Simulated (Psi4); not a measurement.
# C6H6 (fulvene): TPSS/def2-SVP

What is the vertical singlet–triplet gap of C6H6 (fulvene) at TPSS/def2-SVP? 

Program for the calculation: Psi4 1.11.

1 further run of the same task is left out (set aside as unsound or not needed).

**The experiment to reproduce.**

NIST CCCBDB quotes, for the gas: dipole moment 0.42 D.

The results are compared with them further down.

**1. Starting point**

C6H6: 12 atoms, total charge 0, spin state singlet. As SMILES, `C=C1C=CC=C1`. Geometry: relaxed at PBE0-D4/def2-TZVP.

Bond lengths: C1–C2 1.336 Å, C2–C3 1.465 Å, C3–C4 1.346 Å, C4–C5 1.466 Å, C2–C6 1.465 Å, C5–C6 1.346 Å, C1–H7 1.084 Å, C1–H8 1.084 Å, C3–H9 1.081 Å, C4–H10 1.082 Å, C5–H11 1.082 Å, C6–H12 1.081 Å. Some angles: C1–C2–C3 126.8°, C1–C2–C6 126.8°, C3–C2–C6 106.3°, C2–C3–C4 107.8°, C3–C4–C5 109.0°, C4–C5–C6 109.0°, C2–C6–C5 107.8°, C2–C1–H7 121.3°, C2–C1–H8 121.3°, C2–C3–H9 124.6°.

**2. Energy and forces at TPSS/def2-SVP**

c6h6.py

```python
import psi4

psi4.set_memory(1600000000)
psi4.set_num_threads(1)
psi4.core.set_output_file('output.dat', False)

m = psi4.geometry("""
0 1
C     -0.818100    -1.597600     0.906600
C     -0.269900    -0.537800     0.305500
C      0.652900     0.430400     0.902600
C      0.964800     1.337500    -0.041700
C      0.261500     0.997400    -1.282700
C     -0.471600    -0.113400    -1.081700
H     -1.493400    -2.259800     0.376500
H     -0.605400    -1.830200     1.944100
H      1.002400     0.394600     1.924400
H      1.624900     2.186300     0.076600
H      0.333200     1.561600    -2.202900
H     -1.104400    -0.624200    -1.793300
symmetry c1
""")

psi4.set_options({
    'basis': 'def2-SVP',
    'puream': True,
    'e_convergence': 1e-09,
    'd_convergence': 1e-08,
    'scf_type': 'pk',
    'dft_radial_points': 99,
    'dft_spherical_points': 590,
})

E, wfn = psi4.gradient("TPSS", return_wfn=True)
psi4.oeprop(wfn, "MAYER_INDICES", "LOWDIN_CHARGES", "MULLIKEN_CHARGES", title="TPSS")
print('gradient / Eh bohr^-1')
print(E.np.round(6))
print(f'energy = {wfn.energy():.10f} Eh')
for k, v in sorted(psi4.core.scalar_variables().items()):
    print(f'{k:45s} {v:18.10f}')
```

On the command line:

```
python c6h6.py
```

output.dat, shortened:

```text
[...]
  Running in c1 symmetry.
[...]
  Nuclear repulsion =  201.663546874712381
[...]
  Multiplicity = 1
[...]
  Nalpha       = 21
  Nbeta        = 21
[...]
    Number of basis functions: 114
[...]
   @RKS iter   1:  -231.59374147063392    1.05072e-01   7.65904e-03 DIIS/ADIIS
[...]
   @RKS iter  13:  -232.07335806290439   -8.27072e-12   1.36916e-09 DIIS
[...]
    Orbital Energies [Eh]
    ---------------------
    Doubly Occupied:
       1A    -10.019419     2A    -10.008064     3A     -9.996024
       4A     -9.995971     5A     -9.989204     6A     -9.989200
       7A     -0.798267     8A     -0.695128     9A     -0.644225
      10A     -0.575975    11A     -0.492650    12A     -0.481268
      13A     -0.457647    14A     -0.400264    15A     -0.357837
      16A     -0.350368    17A     -0.337289    18A     -0.327667
      19A     -0.307248    20A     -0.236364    21A     -0.192624
[...]
  @RKS Final Energy:  -232.07335806290439
   => Energetics <=
    Nuclear Repulsion Energy =            201.6635468747123809
    One-Electron Energy =                -710.2712407850187901
    Two-Electron Energy =                 311.3408285961231741
    DFT Exchange-Correlation Energy =     -34.8064927487211406
    Empirical Dispersion Energy =           0.0000000000000000
    VV10 Nonlocal Energy =                  0.0000000000000000
    Total Energy =                       -232.0733580629043900
[...]
 Multipole Moments:
 ------------------------------------------------------------------------------------
     Multipole            Electronic (a.u.)      Nuclear  (a.u.)        Total (a.u.)
 ------------------------------------------------------------------------------------
 L = 1.  Multiply by 2.5417464519 to convert [e a0] to [Debye]
 Dipole X            :          0.3810472           -0.4862972           -0.1052500
 Dipole Y            :          0.7375041           -0.9411144           -0.2036103
 Dipole Z            :         -0.4180121            0.5334308            0.1154186
 Magnitude           :                                                    0.2566246
[...]
  -Total Gradient:
     Atom            X                  Y                   Z
    ------   -----------------  -----------------  -----------------
       1        0.005230176998     0.010147946686    -0.005801024968
       2       -0.004181771394    -0.008004876130     0.004485102242
       3        0.001220474750     0.006435197909    -0.009445317450
       4       -0.003695678139    -0.008781391063     0.007282279099
       5       -0.005997007736    -0.009917118638     0.003298586104
       6        0.006974996868     0.009238500254     0.000693174166
       7        0.005322556132     0.005481339202     0.003622481748
       8       -0.001281994648     0.002269480827    -0.007970006369
       9       -0.002657059785     0.000372805290    -0.007949958158
      10       -0.005138021499    -0.006705209452    -0.000717165378
      11       -0.000690056210    -0.004548854173     0.007102020814
      12        0.004894461602     0.004014281247     0.005398656913
[...]
  Mulliken Charges: (a.u.)
   Center  Symbol    Alpha    Beta     Spin     Total
       1     C     3.00321  3.00321  0.00000 -0.00641
       2     C     3.01308  3.01308  0.00000 -0.02615
       3     C     2.99642  2.99642  0.00000  0.00715
       4     C     2.99851  2.99851  0.00000  0.00298
       5     C     2.99851  2.99851  0.00000  0.00298
       6     C     2.99644  2.99644  0.00000  0.00711
       7     H     0.48448  0.48448  0.00000  0.03104
       8     H     0.48446  0.48446  0.00000  0.03108
       9     H     0.50812  0.50812  0.00000 -0.01624
      10     H     0.50434  0.50434  0.00000 -0.00867
      11     H     0.50433  0.50433  0.00000 -0.00866
[...]
```

On the terminal:

```text
gradient / Eh bohr^-1
[[ 0.00523   0.010148 -0.005801]
 [-0.004182 -0.008005  0.004485]
 [ 0.00122   0.006435 -0.009445]
 [-0.003696 -0.008781  0.007282]
 [-0.005997 -0.009917  0.003299]
 [ 0.006975  0.009239  0.000693]
 [ 0.005323  0.005481  0.003622]
 [-0.001282  0.002269 -0.00797 ]
 [-0.002657  0.000373 -0.00795 ]
 [-0.005138 -0.006705 -0.000717]
 [-0.00069  -0.004549  0.007102]
 [ 0.004894  0.004014  0.005399]]
energy = -232.0733580629 Eh
CURRENT ENERGY                                   -232.0733580629
CURRENT REFERENCE ENERGY                         -232.0733580629
DD SOLVATION ENERGY                                 0.0000000000
DFT FUNCTIONAL TOTAL ENERGY                      -232.0733580629
DFT TOTAL ENERGY                                 -232.0733580629
DFT VV10 ENERGY                                     0.0000000000
DFT XC ENERGY                                     -34.8064927487
GRID ELECTRONS ALPHA                               20.9999993770
GRID ELECTRONS BETA                                20.9999993770
GRID ELECTRONS TOTAL                               41.9999987541
NUCLEAR REPULSION ENERGY                          201.6635468747
ONE-ELECTRON ENERGY                              -710.2712407850
PCM POLARIZATION ENERGY                             0.0000000000
PE ENERGY                                           0.0000000000
SCF ITERATION ENERGY                             -232.0733580629
SCF ITERATIONS                                     13.0000000000
SCF TOTAL ENERGY                                 -232.0733580629
TWO-ELECTRON ENERGY                               311.3408285961
XC GRID RADIAL POINTS                              99.0000000000
XC GRID SPHERICAL POINTS                          590.0000000000
XC GRID TOTAL POINTS                           653121.0000000000
```

Run time: 2 min. Hardware: 1 thread of Intel Xeon Platinum 8375C at 2.90GHz (Ice Lake), shared host; peak memory 0.71 GiB.

**3. The triplet: a single-point energy at UTPSS/def2-SVP**

job.inp

```
memory 1.6 GB

molecule {
  0 3
  C     -0.818100    -1.597600     0.906600
  C     -0.269900    -0.537800     0.305500
  C      0.652900     0.430400     0.902600
  C      0.964800     1.337500    -0.041700
  C      0.261500     0.997400    -1.282700
  C     -0.471600    -0.113400    -1.081700
  H     -1.493400    -2.259800     0.376500
  H     -0.605400    -1.830200     1.944100
  H      1.002400     0.394600     1.924400
  H      1.624900     2.186300     0.076600
  H      0.333200     1.561600    -2.202900
  H     -1.104400    -0.624200    -1.793300
  symmetry c1
}

set globals {
  basis def2-SVP
  reference uks
  puream true
  e_convergence 1e-09
  d_convergence 1e-08
  scf_type pk
  dft_radial_points 99
  dft_spherical_points 590
  maxiter 200
}

e_tot = energy('tpss')
print_variables()
```

On the command line:

```
psi4 -i job.inp -o job.out -n 1
```

job.out, shortened:

```text
[...]
  Running in c1 symmetry.
[...]
  Nuclear repulsion =  201.663546874712381
[...]
  Multiplicity = 3
[...]
  Nalpha       = 22
  Nbeta        = 20
[...]
    Number of basis functions: 114
[...]
   @UKS iter   1:  -231.51100374204663    1.87810e-01   7.63499e-03 ADIIS/DIIS
[...]
   @UKS iter  17:  -231.98892913497821   -1.42109e-12   6.01438e-09 DIIS
[...]
   @S^2 Observed:                2.016995778E+00
[...]
    Orbital Energies [Eh]
    ---------------------
    Alpha Occupied:
       1A    -10.020368     2A    -10.020362     3A    -10.010800
       4A    -10.010749     5A     -9.990545     6A     -9.972978
       7A     -0.818169     8A     -0.682772     9A     -0.678773
      10A     -0.575021    11A     -0.505671    12A     -0.502705
      13A     -0.448906    14A     -0.385059    15A     -0.379165
      16A     -0.365274    17A     -0.353084    18A     -0.335793
      19A     -0.305646    20A     -0.243431    21A     -0.237956
      22A     -0.113062
    Alpha Virtual:
      23A      0.012479    24A      0.059791    25A      0.060048
[...]
  @UKS Final Energy:  -231.98892913497821
   => Energetics <=
    Nuclear Repulsion Energy =            201.6635468747123809
    One-Electron Energy =                -710.0324984396881973
    Two-Electron Energy =                 311.2234012747964016
    DFT Exchange-Correlation Energy =     -34.8433788447987780
    Empirical Dispersion Energy =           0.0000000000000000
    VV10 Nonlocal Energy =                  0.0000000000000000
    Total Energy =                       -231.9889291349782070
[...]
 Multipole Moments:
 ------------------------------------------------------------------------------------
     Multipole            Electronic (a.u.)      Nuclear  (a.u.)        Total (a.u.)
 ------------------------------------------------------------------------------------
 L = 1.  Multiply by 2.5417464519 to convert [e a0] to [Debye]
 Dipole X            :          0.6604293           -0.4862972            0.1741321
 Dipole Y            :          1.2772375           -0.9411144            0.3361231
 Dipole Z            :         -0.7242005            0.5334308           -0.1907697
 Magnitude           :                                                    0.4239031
[...]
```

It took 3.6 min on 1 thread of Intel Xeon Platinum 8375C at 2.90GHz (Ice Lake), shared host; peak memory 0.71 GiB.

**4. Outcome**

At TPSS/def2-SVP:

| quantity | value |
| --- | --- |
| singlet: total energy | -232.07336 Eh |
| singlet: dipole moment | 0.65 D |
| singlet: HOMO energy | -5.24 eV |
| singlet: LUMO energy | -2.53 eV |
| singlet: HOMO–LUMO gap | 2.72 eV |
| singlet: largest force on an atom | 0.658 eV/Å |
| triplet: total energy | -231.98893 Eh |
| triplet: dipole moment | 1.08 D |
| triplet: HOMO energy (highest over α and β) | -3.08 eV |
| triplet: ⟨S²⟩ | 2.017 |
| vertical energy of the triplet above the singlet | 2.297 eV |

What this shows: At this shape the triplet lies 2.30 eV (222 kJ/mol) above the singlet. The largest force (singlet) is 0.66 eV/Å: the shape isn't a stationary point for this species at this level. At TPSS/def2-SVP: Experiment gives 0.42 D for the dipole moment (NIST CCCBDB), so the computed value is 0.23 D (55 %) too high.
